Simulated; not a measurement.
According to DFT-HSE06 with PAW potentials, La2O3 in its hexagonal A-type structure (P-3m1) relaxes to a = 3.919 Å, c = 6.139 Å. O on 2d has 4 nearest neighbours from 2.36 Å (tetrahedral); O on 1a has 6 nearest neighbours from 2.73 Å (octahedral).

It is gapped at this level: 5.28 eV (indirect). The valence maximum lies on the H–A line, 25 % of the way from H and the conduction minimum at K (2 equivalent valleys). Gap from HSE06 with spin–orbit coupling: 5.27 eV (at the special points and the edges found without it).

An equation-of-state fit gives a bulk modulus of 1170 kbar. Bader charges are La +2.14, O -1.47 to -1.40 e.

Measured, for comparison: gap (eV) 5.50 [optical gap; temperature not stated; phase assumed; as given in arXiv:1208.0503] against 5.28 (5.27 with spin–orbit coupling); a (Å) 3.934 [room temperature; 300 K; as given in Juan A. Santana, Jaron T. Krogel, Paul R. C. Kent et al., The Journal of Chemical Physics (2016), arXiv:1608.06321] against 3.919; c (Å) 6.130 [temperature not stated; as given in arXiv:1107.4261] against 6.139. The calculation is for a static lattice.

The HSE06 relaxation kept the symmetry of its start. The hybrid was solved on a coarse mesh, the path and, where they were found, the r²SCAN edge points; its band edges are the extreme levels among these. Spin–orbit coupling is left out wherever it is not named.

Potentials: the earlier of the program's two PAW sets. The files were generated under PBE; for other functionals the program regenerates the frozen cores, and for LDA and PBEsol the local potential too.
